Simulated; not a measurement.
**HClF (doublet): correlated methods under varied settings at distance Cl1–H2 along a hydrogen transfer = 1.395 Å**

What do other methods and options give for HClF (doublet) at this geometry, and how long do they take?

Computed with an electronic-structure code, Gaussian basis. Level: the settings change from run to run.

5 further runs of the same task are left out: 3 that didn't finish, 2 set aside as unsound or not needed.

## Step 1: The system

The geometry derives from fragments relaxed apart (PBE0/def2-TZVP) and kept rigid, so it is no stationary point. A hydrogen atom is moved between rigid fragments.

3 atoms, charge 0, spin multiplicity 2.

Atoms are counted from 1 here; the program's logs count them from 0.

Bond lengths: Cl1–H2 1.395 Å, H2–F3 1.054 Å. Angles: Cl1–H2–F3 180.0°.

## Step 2: HF/cc-pVDZ

Contents of in.yaml:

```yaml
crystal:
  periodic: [false, false, false]
  atoms:
    - {symbol: Cl, position_ang: [0.000000, 0.000000, -1.281333]}
    - {symbol: H, position_ang: [0.000000, 0.000000, 0.113667]}
    - {symbol: F, position_ang: [0.000000, 0.000000, 1.167667]}
basis:
  gaussian: {orbitals: cc-pVDZ, point_charges: [{charge: -0.50, position_ang: [3.780, 0.808, -0.581]}]}
magnetization: {spin_polarized: true, initial_magnetization: 1}
hamiltonian: {xc: hf}
output: {orbitals: {seedname: orbitals}}
```

Started as:

```bash
dft run in.yaml --threads 1 --pin off --events-out ev --progress --plain --max-ram 2393MiB
```

The program printed:

```text
Functional definition: HF
  name "HF"
  cite "Fock, Z. Phys. 61, 126 (1930) doi:10.1007/BF01340294"
  parent pbe
  exchange = exact_x
  correlation = 0
365 factors; integrals over basis functions are off by at most 1.6e-3 eV
mean field evaluation 1: about -15220.6918 eV, gradient 2.2e1 eV
mean field evaluation 2: about -15220.7022 eV, gradient 2.2e1 eV
mean field evaluation 4: about -15222.5835 eV, gradient 1.6e0 eV
mean field evaluation 8: about -15222.6209 eV, gradient 2.3e-1 eV
mean field evaluation 16: about -15222.6223 eV, gradient 9.4e-6 eV
mean field evaluation 32: about -15222.5422 eV, gradient 3.8e-1 eV
mean field evaluation 64: about -15222.4951 eV, gradient 7.8e-2 eV
mean field evaluation 96: about -15222.5975 eV, gradient 1.0e0 eV
mean field evaluation 128: about -15222.5670 eV, gradient 1.8e-1 eV
mean field evaluation 160: about -15221.4347 eV, gradient 1.3e-1 eV
mean field evaluation 192: about -15222.6172 eV, gradient 1.0e-1 eV
mean field evaluation 224: about -15222.4184 eV, gradient 1.6e0 eV
mean field evaluation 256: about -15222.4630 eV, gradient 4.7e-1 eV
mean field evaluation 288: about -15221.4243 eV, gradient 8.0e-1 eV
mean field evaluation 320: about -15222.5666 eV, gradient 1.6e0 eV
mean field -15222.64142650 eV, -559.4217541471 hartree, gradient 2.2e-6 eV, S^2 0.789921; 5 other end points of the search recorded, 0 dependent functions left out
reference -15222.64142650 eV, -559.4217541471 hartree; 14, 13 occupied and 23, 24 virtual orbitals, 365 factors
Total energy: -15222.64142650 eV, -559.4217541471 hartree
```

Wall time 1 s (1 thread of Arm Neoverse V1, shared host).

From the report: ⟨S²⟩ of the determinant 0.790 (pure doublet: 0.75).

## Step 3: CCSD on UHF/cc-pVDZ

Contents of in.yaml:

```yaml
crystal:
  periodic: [false, false, false]
  atoms:
    - {symbol: Cl, position_ang: [0.000000, 0.000000, -1.281333]}
    - {symbol: H, position_ang: [0.000000, 0.000000, 0.113667]}
    - {symbol: F, position_ang: [0.000000, 0.000000, 1.167667]}
basis:
  gaussian: {orbitals: cc-pVDZ}
magnetization: {spin_polarized: true, initial_magnetization: 1}
correlation: {method: ccsd, electrons: valence, diis_vectors: 2}
scf: {lower_state_search: light}
```

Same command.

The program printed, cut to the lines that bear on the results:

```text
Functional definition: HF
  name "HF"
  cite "Fock, Z. Phys. 61, 126 (1930) doi:10.1007/BF01340294"
  parent pbe
[...]
365 factors; integrals over basis functions are off by at most 1.6e-3 eV
[...]
mean field -15222.62669962 eV, -559.4212129440 hartree, gradient 2.0e-6 eV, S^2 0.790752; 9 other end points of the search recorded, 0 dependent functions left out
determinant -15222.62669962 eV, -559.4212129440 hartree, with singles and doubles -15232.13118486 eV, -559.7704963341 hartree
determinant -15222.48703449 eV, -559.4160803451 hartree, with singles and doubles -15231.88787961 eV, -559.7615550312 hartree
determinant -15221.46871443 eV, -559.3786577733 hartree, with singles and doubles -15229.97997718 eV, -559.6914409100 hartree
determinant -15222.62669962 eV, -559.4212129440 hartree, with singles and doubles -15232.13198806 eV, -559.7705258513 hartree
determinant -15222.48703449 eV, -559.4160803451 hartree, with singles and doubles -15231.89697248 eV, -559.7618891881 hartree
6 core orbitals not correlated: weight in the atoms' cores, before any rotation towards them, 1.000 or more for the frozen orbitals, at most 0.000 for the correlated occupied ones
reference -15222.62669962 eV, -559.4212129440 hartree; 8, 7 occupied and 23, 24 virtual orbitals, 365 factors
second order -8.85902689 eV of doubles, -0.00000000 eV of singles
cycle   1  -9.50528733 eV  change    1.1e-6 eV  update   1.0e-6
Total energy: -15232.13198695 eV, -559.7705258106 hartree
```

It took 2.6 s on 1 thread of Arm Neoverse V1, shared host.

From the report: ⟨S²⟩ of the determinant 0.791 (pure doublet: 0.75); correlation -9.5053 eV; T1 0.014; largest double amplitude 0.05.

## Step 4: CASSCF(1,8)/cc-pVDZ

Contents of in.yaml:

```yaml
crystal:
  periodic: [false, false, false]
  atoms:
    - {symbol: Cl, position_ang: [0.000000, 0.000000, -1.281333]}
    - {symbol: H, position_ang: [0.000000, 0.000000, 0.113667]}
    - {symbol: F, position_ang: [0.000000, 0.000000, 1.167667]}
basis:
  gaussian: {orbitals: cc-pVDZ}
magnetization: {spin_polarized: false, initial_magnetization: 1}
correlation: {active_space: {window: {electrons: 1, orbitals: 8}}}
```

Same command.

The program printed, cut to the lines that bear on the results:

```text
Functional definition: HF
  name "HF"
  cite "Fock, Z. Phys. 61, 126 (1930) doi:10.1007/BF01340294"
  parent pbe
[...]
365 factors; integrals over basis functions are off by at most 1.6e-3 eV
[...]
mean field -15222.37119644 eV, -559.4118233754 hartree, gradient 1.2e-6 eV, S^2 0.750000; 11 other end points of the search recorded, 0 dependent functions left out
reference -15222.37119644 eV, -559.4118233754 hartree; 14, 13 occupied and 23, 24 virtual orbitals, 365 factors
state -15222.37119644 eV, -559.4118233754 hartree
Total energy: -15222.37119644 eV, -559.4118233754 hartree
```

Run time: 2.6 s. Hardware: 1 thread of Arm Neoverse V1, shared host.

From the report: 8 determinants; active occupations 1.00, 0.00, 0.00, 0.00, 0.00, 0.00, 0.00, 0.00. With so small a space the active step adds no correlation: the energy is the mean field's.

## Step 5: BCCD on UHF/cc-pVDZ

Contents of in.yaml:

```yaml
crystal:
  periodic: [false, false, false]
  atoms:
    - {symbol: Cl, position_ang: [0.000000, 0.000000, -1.281333]}
    - {symbol: H, position_ang: [0.000000, 0.000000, 0.113667]}
    - {symbol: F, position_ang: [0.000000, 0.000000, 1.167667]}
basis:
  gaussian: {orbitals: cc-pVDZ}
magnetization: {spin_polarized: true, initial_magnetization: 1}
correlation: {method: bccd, electrons: outside_noble_gas, diis_vectors: 12}
accuracy: high
scf: {lower_state_search: full}
output: {forces: true}
```

The command is unchanged.

The program printed, cut to the lines that bear on the results:

```text
Functional definition: HF
  name "HF"
  cite "Fock, Z. Phys. 61, 126 (1930) doi:10.1007/BF01340294"
  parent pbe
[...]
682 factors; integrals over basis functions are off by at most 3.4e-9 eV
[...]
mean field -15222.62675417 eV, -559.4212149487 hartree, gradient 3.9e-8 eV, S^2 0.790752; 13 other end points of the search recorded, 0 dependent functions left out
determinant -15222.62675417 eV, -559.4212149487 hartree, with singles and doubles -15232.13127190 eV, -559.7704995331 hartree
determinant -15222.48708079 eV, -559.4160820467 hartree, with singles and doubles -15231.88795322 eV, -559.7615577365 hartree
determinant -15221.46876300 eV, -559.3786595583 hartree, with singles and doubles -15229.98006217 eV, -559.6914440335 hartree
determinant -15222.62675417 eV, -559.4212149487 hartree, with singles and doubles -15232.13207478 eV, -559.7705290384 hartree
determinant -15222.48708079 eV, -559.4160820467 hartree, with singles and doubles -15231.89704623 eV, -559.7618918981 hartree
6 core orbitals not correlated: weight in the atoms' cores, before any rotation towards them, 1.000 or more for the frozen orbitals, at most 0.000 for the correlated occupied ones
reference -15222.62675417 eV, -559.4212149487 hartree; 8, 7 occupied and 23, 24 virtual orbitals, 682 factors
second order -8.85906842 eV of doubles, -0.00000000 eV of singles
cycle   1  -9.49022145 eV  change    1.5e-2 eV  update   4.1e-3
[...]
cycle  17  -9.49337439 eV  change  -3.8e-10 eV  update   1.3e-9
[...]
Total energy: -15232.12012856 eV, -559.7700900228 hartree
Atom 0 at     0.000000     0.000000    -1.281333 Å, force     0.000000    -0.000000    -3.275749 eV/Å
Atom 1 at     0.000000     0.000000     0.113667 Å, force    -0.000000     0.000000     3.761692 eV/Å
Atom 2 at     0.000000     0.000000     1.167667 Å, force     0.000000    -0.000000    -0.485943 eV/Å
Dipole moment:    -0.000000     0.000000    -0.253023 e Å
```

Wall time 9 s (1 thread of Arm Neoverse V1, shared host).

From the report: ⟨S²⟩ of the determinant 0.791 (pure doublet: 0.75); correlation -9.4934 eV; largest double amplitude 0.05.

## Step 6: All runs side by side

Where basis and cores are those of an earlier UCCSDT(Q)/cc-pVDZ run (-15232.3118 eV), and the state is the same kind, the miss against it is given.

| level | correlated | functions | energy (eV) | from UCCSDT(Q) (meV) | time |
| --- | --- | --- | --- | --- | --- |
| HF/cc-pVDZ (beside a point charge) |  | 37 | -15222.6414 |  | 1 s |
| CCSD on UHF/cc-pVDZ | valence | 37 | -15232.1320 | 179.8 | 2.6 s |
| CASSCF(1,8)/cc-pVDZ |  | 37 | -15222.3712 | 9940.6 | 2.6 s |
| BCCD on UHF/cc-pVDZ | outside noble gas | 37 | -15232.1201 | 191.7 | 9 s |

## Step 7: Results

```
quantity                                    value
    runs                                        4
quickest  HF/cc-pVDZ (beside a point charge), 1 s
 slowest                 BCCD on UHF/cc-pVDZ, 9 s
```

In words: Total energies in different bases, with other cores or another treatment of relativity can't be set against each other. BCCD on UHF/cc-pVDZ took 9 times as long as HF/cc-pVDZ (beside a point charge); the jobs differ in more than the method. Among the correlated runs with a miss given, it spans +180 to +192 meV. Hartree-Fock, CASSCF and CASCI lack dynamic correlation by design.
